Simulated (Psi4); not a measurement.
# SF2 (sulfur difluoride) at B3LYP/def2-TZVP

Aim: the vertical ionisation energy of SF2 (sulfur difluoride) at B3LYP/def2-TZVP, from 2 runs. 

The results are computed with Psi4 1.11.

**Measured values to compare with.**

From NIST CCCBDB, for the gas: dipole moment 1.05 D.

The runs below are set against these values where they give the same quantity.

### 1 The system as given

The species is SF2 (3 atoms), meant as a singlet with charge 0. As SMILES, `FSF`. The coordinates come from a PBE0-D4/def2-TZVP relaxation.

Bond lengths: F1–S2 1.590 Å, S2–F3 1.590 Å. Angles: F1–S2–F3 98.6°.

### 2 A single-point energy at B3LYP/def2-TZVP

Contents of calc.inp:

```
memory 2.2 GB

molecule mol {
  0 1
  F      0.440140     1.116450     0.365400
  S     -0.601990     0.126530    -0.315250
  F      0.161840    -1.242970    -0.050150
  symmetry c1
  no_reorient
  no_com
}

set globals {
  basis def2-TZVP
  puream true
  e_convergence 1e-09
  d_convergence 1e-08
  scf_type pk
  dft_radial_points 99
  dft_spherical_points 590
}

energy_value, wavefunction = energy('b3lyp', return_wfn=True)
oeprop(wavefunction, 'MAYER_INDICES', 'DIPOLE', 'QUADRUPOLE', title='B3LYP')
print_variables()
```

Started as:

```sh
$ psi4 calc.inp calc.out -n 1
```

calc.out, cut to the lines that bear on the results:

```text
[...]
  Running in c1 symmetry.
[...]
  Nuclear repulsion =  113.601141047721853
[...]
  Multiplicity = 1
[...]
  Nalpha       = 17
  Nbeta        = 17
[...]
    Number of basis functions: 99
[...]
   @RKS iter   1:  -597.89320911128254   -1.38685e-01   4.89379e-03 ADIIS/DIIS
[...]
   @RKS iter  10:  -597.94693952786122   -1.31877e-11   7.54887e-09 DIIS
[...]
    Orbital Energies [Eh]
    ---------------------
    Doubly Occupied:
       1A    -88.995977     2A    -24.732452     3A    -24.732446
       4A     -8.059599     5A     -6.026928     6A     -6.022571
       7A     -6.008179     8A     -1.276587     9A     -1.235785
      10A     -0.744434    11A     -0.577428    12A     -0.533694
      13A     -0.517560    14A     -0.471140    15A     -0.456846
      16A     -0.438701    17A     -0.255546
[...]
  @RKS Final Energy:  -597.94693952786122
   => Energetics <=
    Nuclear Repulsion Energy =            113.6011410477218533
    One-Electron Energy =               -1054.0717758404571214
    Two-Electron Energy =                 380.1462956161655597
    DFT Exchange-Correlation Energy =     -37.6226003512916023
    Empirical Dispersion Energy =           0.0000000000000000
    VV10 Nonlocal Energy =                  0.0000000000000000
    Total Energy =                       -597.9469395278613320
[...]
 Multipole Moments:
 ------------------------------------------------------------------------------------
     Multipole            Electronic (a.u.)      Nuclear  (a.u.)        Total (a.u.)
 ------------------------------------------------------------------------------------
 L = 1.  Multiply by 2.5417464519 to convert [e a0] to [Debye]
 Dipole X            :          7.5795990           -7.9633437           -0.3837446
 Dipole Y            :         -1.5932714            1.6739194            0.0806480
 Dipole Z            :          3.9691918           -4.1701531           -0.2009613
 Magnitude           :                                                    0.4406240
 L = 2.  Multiply by 1.3450342976 to convert [e a0^2] to [Debye ang]
 Quadrupole XX       :        -43.7278188           27.7739925          -15.9538263
 Quadrupole XY       :         -5.2129784            4.9758204           -0.2371579
[...]
```

Run time: 16 s. Hardware: 1 thread of Intel Xeon at 2.50GHz (Skylake/Cascade Lake), shared host; peak memory 0.78 GiB.

### 3 The doublet cation, same level

Contents of job.json:

```json
{
  "schema_name": "qcschema_input",
  "schema_version": 1,
  "molecule": {
    "schema_name": "qcschema_molecule",
    "schema_version": 2,
    "symbols": ["F", "S", "F"],
    "geometry": [0.83174406, 2.10978473, 0.69050593, -1.13759623, 0.23910705, -0.59573616, 0.30583328, -2.34887288, -0.09476977],
    "molecular_charge": 1,
    "molecular_multiplicity": 2,
    "fix_symmetry": "c1",
    "fix_com": true,
    "fix_orientation": true
  },
  "driver": "energy",
  "model": {
    "method": "b3lyp",
    "basis": "def2-TZVP"
  },
  "keywords": {
    "reference": "uks",
    "puream": true,
    "e_convergence": 1e-09,
    "d_convergence": 1e-08,
    "scf_type": "pk",
    "dft_radial_points": 99,
    "dft_spherical_points": 590,
    "maxiter": 100,
    "scf_properties": ["WIBERG_LOWDIN_INDICES", "DIPOLE", "LOWDIN_CHARGES"]
  }
}
```

Started as:

```sh
$ psi4 --qcschema job.json -n 1 --memory 2200MB
```

stdout, cut to the lines that bear on the results:

```text
[...]
  Running in c1 symmetry.
[...]
  Nuclear repulsion =  113.601141045020313
[...]
  Multiplicity = 2
[...]
  Nalpha       = 17
  Nbeta        = 16
[...]
    Number of basis functions: 99
[...]
   @UKS iter   1:  -597.49616533223389    2.58358e-01   4.84334e-03 ADIIS/DIIS
[...]
   @UKS iter  12:  -597.57316218804044   -7.95808e-12   8.16955e-09 DIIS
[...]
   @S^2 Observed:                7.545556050E-01
[...]
    Orbital Energies [Eh]
    ---------------------
    Alpha Occupied:
       1A    -89.407510     2A    -25.063005     3A    -25.062999
       4A     -8.459938     5A     -6.423497     6A     -6.422997
       7A     -6.418879     8A     -1.597227     9A     -1.551881
      10A     -1.090565    11A     -0.890310    12A     -0.850209
      13A     -0.847295    14A     -0.787749    15A     -0.761038
      16A     -0.759923    17A     -0.626459
    Alpha Virtual:
      18A     -0.394223    19A     -0.359801    20A     -0.037294
      21A     -0.020765    22A     -0.003804    23A      0.001533
      24A      0.010622    25A      0.019964    26A      0.064420
[...]
  @UKS Final Energy:  -597.57316218804044
   => Energetics <=
    Nuclear Repulsion Energy =            113.6011410450203130
    One-Electron Energy =               -1042.5039910379036883
    Two-Electron Energy =                 368.6210079300107054
    DFT Exchange-Correlation Energy =     -37.2913201251678288
    Empirical Dispersion Energy =           0.0000000000000000
    VV10 Nonlocal Energy =                  0.0000000000000000
    Total Energy =                       -597.5731621880404418
[...]
 Multipole Moments:
 ------------------------------------------------------------------------------------
     Multipole            Electronic (a.u.)      Nuclear  (a.u.)        Total (a.u.)
 ------------------------------------------------------------------------------------
 L = 1.  Multiply by 2.5417464519 to convert [e a0] to [Debye]
 Dipole X            :          6.8590408           -7.9633436           -1.1043028
 Dipole Y            :         -1.4418164            1.6739194            0.2321030
 Dipole Z            :          3.5918514           -4.1701531           -0.5783017
 Magnitude           :                                                    1.2679863
[...]
```

The result, in JSON:

```text
{
 "driver": "energy",
 "model": {
  "method": "b3lyp",
  "basis": "def2-TZVP"
 },
 "success": true,
 "return_result": -597.5731621880404,
 "properties": {
  "calcinfo_nbasis": 99,
  "calcinfo_nmo": 99,
  "calcinfo_nalpha": 17,
  "calcinfo_nbeta": 16,
  "calcinfo_natom": 3,
  "nuclear_repulsion_energy": 113.60114104502031,
  "return_energy": -597.5731621880404,
  "scf_one_electron_energy": -1042.5039910379037,
  "scf_two_electron_energy": 368.6210079300107,
  "scf_xc_energy": -37.29132012516783,
  "scf_dipole_moment": [-1.104302800952941, 0.23210303409888855, -0.5783016750542016],
  "scf_total_energy": -597.5731621880404,
  "scf_iterations": 12
 }
}
```

Run time: 22 s. Hardware: 1 thread of Intel Xeon at 2.50GHz (Skylake/Cascade Lake), shared host; peak memory 0.78 GiB.

### 4 What came out

Level: B3LYP/def2-TZVP.

```
                                          quantity          value
                         singlet SF2: total energy  -597.94694 Eh
                        singlet SF2: dipole moment         1.12 D
                          singlet SF2: HOMO energy       -6.95 eV
                          singlet SF2: LUMO energy       -1.94 eV
                        singlet SF2: HOMO–LUMO gap        5.01 eV
                      doublet cation: total energy  -597.57316 Eh
doublet cation: HOMO energy (highest over α and β)      -17.05 eV
 doublet cation: LUMO energy (lowest over α and β)      -13.39 eV
                              doublet cation: ⟨S²⟩          0.755
vertical ionisation energy (to the doublet cation)      10.171 eV
```

The vertical ionisation energy comes to 10.17 eV (981 kJ/mol). −ε(HOMO) before ionisation, 6.95 eV, is 3.22 eV below this ionisation energy. At B3LYP/def2-TZVP: The measured dipole moment is 1.05 D (NIST CCCBDB); the computed value is 0.07 D (7 %) too high.
